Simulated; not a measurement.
# BSiHO (singlet): one geometry, many settings

Aim: run BSiHO (singlet) at one geometry under a spread of methods and options, and see what each costs and gives.

Method: the settings change from run to run; program: unnamed code, Gaussian basis.

26 further runs of the same task are left out: 10 that didn't finish, 16 set aside as unsound or not needed.

**1. What is computed**

The geometry is a PBE0/def2-TZVP stationary point (not a proven minimum) of the parent state, kept for this charge and spin.

4 atoms, charge 0, spin multiplicity 1.

Atoms are counted from 1 here; the program's logs count them from 0.

Bond lengths: B1–Si2 1.959 Å, Si2–O3 1.524 Å, Si2–H4 1.489 Å. Angles: B1–Si2–O3 122.2°, B1–Si2–H4 110.8°, O3–Si2–H4 127.0°.

**2. HF/6-31++G****

File in.yaml:

```yaml
crystal:
  periodic: [false, false, false]
  atoms:
    - {symbol: B, position_ang: [0.000000, -0.531705, 1.776279]}
    - {symbol: Si, position_ang: [0.000000, 0.368430, 0.036582]}
    - {symbol: O, position_ang: [0.000000, -0.403858, -1.277481]}
    - {symbol: H, position_ang: [0.000000, 1.847527, 0.206498]}
basis:
  gaussian: {orbitals: "6-31++G**"}
magnetization: {spin_polarized: false}
hamiltonian: {xc: hf}
output: {orbitals: {seedname: orbitals}}
```

Launch:

```bash
dft run in.yaml --threads 1 --pin off --events-out ev --progress --plain --max-ram 2393MiB
```

Standard output:

```text
Functional definition: HF
  name "HF"
  cite "Fock, Z. Phys. 61, 126 (1930) doi:10.1007/BF01340294"
  parent pbe
  exchange = exact_x
  correlation = 0
759 factors; their error is unknown
mean field evaluation 1: about -10575.6764 eV, gradient 4.9e1 eV
mean field evaluation 2: about -10574.9287 eV, gradient 5.7e1 eV
mean field evaluation 4: about -10581.4502 eV, gradient 1.1e0 eV
mean field evaluation 8: about -10581.4739 eV, gradient 1.4e-1 eV
mean field evaluation 16: about -10550.9269 eV, gradient 8.4e1 eV
mean field evaluation 32: about -10579.0709 eV, gradient 9.4e-1 eV
mean field -10581.77640146 eV, -388.8731101680 hartree, gradient 3.5e-5 eV, S^2 0.000000; 0 other end points of the search recorded, 0 dependent functions left out
reference -10581.77640146 eV, -388.8731101680 hartree; 14, 14 occupied and 53, 53 virtual orbitals, 759 factors
Total energy: -10581.77640146 eV, -388.8731101680 hartree
```

It took 0.42 s on 1 thread of Arm Neoverse V1, shared host.

**3. BCCD on UHF/cc-pVDZ**

in.yaml: that of step 2 with these lines changed.

```diff
@@ -8,5 +8,5 @@
 basis:
-  gaussian: {orbitals: "6-31++G**"}
-magnetization: {spin_polarized: false}
-hamiltonian: {xc: hf}
-output: {orbitals: {seedname: orbitals}}
+  gaussian: {orbitals: cc-pVDZ}
+magnetization: {spin_polarized: true, initial_magnetization: 0}
+correlation: {method: bccd, electrons: outside_noble_gas, diis_vectors: 4}
+scf: {omitted_lower_state_checks: [cluster_reference]}
```

Same command.

Standard output (excerpt; [...] marks lines left out):

```text
Functional definition: HF
  name "HF"
  cite "Fock, Z. Phys. 61, 126 (1930) doi:10.1007/BF01340294"
  parent pbe
[...]
487 factors; integrals over basis functions are off by at most 1.0e-3 eV
[...]
mean field -10582.60710822 eV, -388.9036380783 hartree, gradient 2.0e-6 eV, S^2 0.867479; 24 other end points of the search recorded, 0 dependent functions left out
7 core orbitals not correlated: weight in the atoms' cores, before any rotation towards them, 1.000 or more for the frozen orbitals, at most 0.000 for the correlated occupied ones
reference -10582.60710822 eV, -388.9036380783 hartree; 7, 7 occupied and 37, 37 virtual orbitals, 487 factors
second order -8.57531146 eV of doubles, -0.00000000 eV of singles
cycle   1  -8.64208472 eV  change   -6.7e-2 eV  update   1.4e-1
[...]
cycle  44  -9.29251970 eV  change    1.4e-6 eV  update   1.2e-5
Total energy: -10591.89962792 eV, -389.2451318785 hartree
Checks for a lower state left out: cluster_reference
```

It took 9.5 s on 1 thread of Arm Neoverse V1, shared host.

From the report: ⟨S²⟩ of the determinant 0.867 (pure singlet: 0.00); correlation -9.2925 eV; largest double amplitude 0.08. The determinant is far from a pure spin state, so its energy mixes those of several spin states (harmless only where they are near-degenerate, as at dissociation).

**4. HF/cc-pVDZ**

in.yaml: that of step 3 with these lines changed.

```diff
@@ -9,4 +9,5 @@
   gaussian: {orbitals: cc-pVDZ}
-magnetization: {spin_polarized: true, initial_magnetization: 0}
-correlation: {method: bccd, electrons: outside_noble_gas, diis_vectors: 4}
-scf: {omitted_lower_state_checks: [cluster_reference]}
+magnetization: {spin_polarized: false}
+hamiltonian: {xc: hf}
+scf: {lower_state_search: off}
+output: {orbitals: {seedname: orbitals}}
```

Same command.

Standard output:

```text
Functional definition: HF
  name "HF"
  cite "Fock, Z. Phys. 61, 126 (1930) doi:10.1007/BF01340294"
  parent pbe
  exchange = exact_x
  correlation = 0
these checks for a lower state are left out or cut short: stability, starts, cluster_reference, orbital_swaps, neighbouring_geometries, increment
487 factors; integrals over basis functions are off by at most 1.0e-3 eV
mean field evaluation 1: about -10576.4400 eV, gradient 4.7e1 eV
mean field evaluation 2: about -10576.4437 eV, gradient 4.7e1 eV
mean field evaluation 4: about -10581.8350 eV, gradient 3.8e0 eV
mean field evaluation 8: about -10581.9632 eV, gradient 2.2e-1 eV
mean field -10581.96530887 eV, -388.8800523872 hartree, gradient 3.9e-6 eV, S^2 0.000000; 0 other end points of the search recorded, 0 dependent functions left out
reference -10581.96530887 eV, -388.8800523872 hartree; 14, 14 occupied and 37, 37 virtual orbitals, 487 factors
Total energy: -10581.96530887 eV, -388.8800523872 hartree
Checks for a lower state left out: stability, starts, cluster_reference, orbital_swaps, neighbouring_geometries, increment
```

Run time: 0.27 s. Hardware: 1 thread of Arm Neoverse V1, shared host.

**5. BCCD(T) on UHF/cc-pVDZ**

in.yaml: that of step 4 with these lines changed.

```diff
@@ -9,5 +9,3 @@
   gaussian: {orbitals: cc-pVDZ}
-magnetization: {spin_polarized: false}
-hamiltonian: {xc: hf}
-scf: {lower_state_search: off}
-output: {orbitals: {seedname: orbitals}}
+magnetization: {spin_polarized: true, initial_magnetization: 0}
+correlation: {method: bccd_t, electrons: outside_noble_gas}
```

Same command.

Standard output (excerpt; [...] marks lines left out):

```text
Functional definition: HF
  name "HF"
  cite "Fock, Z. Phys. 61, 126 (1930) doi:10.1007/BF01340294"
  parent pbe
[...]
487 factors; integrals over basis functions are off by at most 1.0e-3 eV
[...]
mean field -10582.60710822 eV, -388.9036380783 hartree, gradient 2.0e-6 eV, S^2 0.867479; 32 other end points of the search recorded, 0 dependent functions left out
determinant -10582.60710822 eV, -388.9036380783 hartree, with singles and doubles -10591.92931808 eV, -389.2462229718 hartree
determinant -10582.38352880 eV, -388.8954216861 hartree, with singles and doubles -10591.78624730 eV, -389.2409652177 hartree
determinant -10582.21974436 eV, -388.8894027190 hartree, with singles and doubles -10591.56682539 eV, -389.2329016111 hartree
determinant -10581.55409389 eV, -388.8649405154 hartree, with singles and doubles -10591.00542316 eV, -389.2122704599 hartree
[...]
determinant -10582.60710822 eV, -388.9036380783 hartree, with singles and doubles -10591.95720339 eV, -389.2472477380 hartree
determinant -10582.38352880 eV, -388.8954216861 hartree, with singles and doubles -10591.90289519 eV, -389.2452519486 hartree
determinant -10582.21974436 eV, -388.8894027190 hartree, with singles and doubles -10591.64040213 eV, -389.2356055066 hartree
7 core orbitals not correlated: weight in the atoms' cores, before any rotation towards them, 1.000 or more for the frozen orbitals, at most 0.000 for the correlated occupied ones
reference -10582.60710822 eV, -388.9036380783 hartree; 7, 7 occupied and 37, 37 virtual orbitals, 487 factors
second order -8.57531146 eV of doubles, -0.00000000 eV of singles
cycle   1  -9.28205705 eV  change    6.8e-2 eV  update   3.6e-2
[...]
cycle  19  -9.29250748 eV  change    3.3e-6 eV  update   1.6e-5
perturbative correction -0.41360939 eV, -0.0151998649 hartree
Total energy: -10592.31322510 eV, -389.2603312946 hartree
```

Wall time 33 s (1 thread of Arm Neoverse V1, shared host).

From the report: ⟨S²⟩ of the determinant 0.867 (pure singlet: 0.00); correlation -9.7061 eV; largest double amplitude 0.08. The determinant is far from a pure spin state, so its energy mixes those of several spin states (harmless only where they are near-degenerate, as at dissociation).

**6. CCSD on UHF/cc-pVDZ**

in.yaml: that of step 5 with these lines changed.

```diff
@@ -8,4 +8,6 @@
 basis:
-  gaussian: {orbitals: cc-pVDZ}
+  gaussian: {orbitals: cc-pVDZ, fitting: {mean_field: def2-universal-jkfit}}
 magnetization: {spin_polarized: true, initial_magnetization: 0}
-correlation: {method: bccd_t, electrons: outside_noble_gas}
+correlation: {method: ccsd, electrons: outside_noble_gas}
+accuracy: high
+output: {forces: true}
```

Same command.

Standard output (excerpt; [...] marks lines left out):

```text
Functional definition: HF
  name "HF"
  cite "Fock, Z. Phys. 61, 126 (1930) doi:10.1007/BF01340294"
  parent pbe
[...]
298 factors; integrals over basis functions are off by at most 3.7e-1 eV
[...]
mean field -10582.60604013 eV, -388.9035988266 hartree, gradient 2.3e-8 eV, S^2 0.867403; 32 other end points of the search recorded, 0 dependent functions left out
determinant -10582.60604013 eV, -388.9035988266 hartree, with singles and doubles -10591.92873577 eV, -389.2462015725 hartree
determinant -10582.38253157 eV, -388.8953850388 hartree, with singles and doubles -10591.78569425 eV, -389.2409448934 hartree
determinant -10582.21862739 eV, -388.8893616712 hartree, with singles and doubles -10591.56617698 eV, -389.2328777828 hartree
determinant -10581.55293261 eV, -388.8648978394 hartree, with singles and doubles -10591.00471269 eV, -389.2122443505 hartree
[...]
7 core orbitals not correlated: weight in the atoms' cores, before any rotation towards them, 1.000 or more for the frozen orbitals, at most 0.000 for the correlated occupied ones
reference -10582.60604013 eV, -388.9035988266 hartree; 7, 7 occupied and 37, 37 virtual orbitals, 298 factors
second order -8.57350463 eV of doubles, -0.00000000 eV of singles
cycle   1  -9.35061006 eV  change    7.6e-7 eV  update   4.4e-6
[...]
cycle  27  -9.35061452 eV  change   6.9e-10 eV  update   1.2e-9
[...]
Total energy: -10591.95665465 eV, -389.2472275722 hartree
Atom 0 at     0.000000    -0.531705     1.776279 Å, force    -0.000000    -1.045557     1.961193 eV/Å
Atom 1 at     0.000000     0.368430     0.036582 Å, force     0.000000     1.713837    -0.024940 eV/Å
Atom 2 at     0.000000    -0.403858    -1.277481 Å, force    -0.000000    -0.940879    -1.817985 eV/Å
Atom 3 at     0.000000     1.847527     0.206498 Å, force     0.000000     0.272600    -0.118268 eV/Å
Dipole moment:     0.000000     0.396427     0.386010 e Å
```

Run time: 37 s. Hardware: 1 thread of Arm Neoverse V1, shared host.

From the report: ⟨S²⟩ of the determinant 0.867 (pure singlet: 0.00); correlation -9.3506 eV; T1 0.052; largest double amplitude 0.07. The determinant is far from a pure spin state, so its energy mixes those of several spin states (harmless only where they are near-degenerate, as at dissociation).

**7. The runs in one table**

```
                 level         correlated  functions  energy (eV)    time
          HF/6-31++G**                            67  -10581.7764  0.42 s
   BCCD on UHF/cc-pVDZ  outside noble gas         51  -10591.8996   9.5 s
            HF/cc-pVDZ                            51  -10581.9653  0.27 s
BCCD(T) on UHF/cc-pVDZ  outside noble gas         51  -10592.3132    33 s
   CCSD on UHF/cc-pVDZ  outside noble gas         51  -10591.9567    37 s
```

**8. What came out**

| quantity | value |
| --- | --- |
| runs | 5 |
| quickest | HF/cc-pVDZ, 0.27 s |
| slowest | CCSD on UHF/cc-pVDZ, 37 s |

In words: Total energies in different bases, with other cores or another treatment of relativity can't be set against each other. CCSD on UHF/cc-pVDZ took 135 times as long as HF/cc-pVDZ; the jobs differ in more than the method.
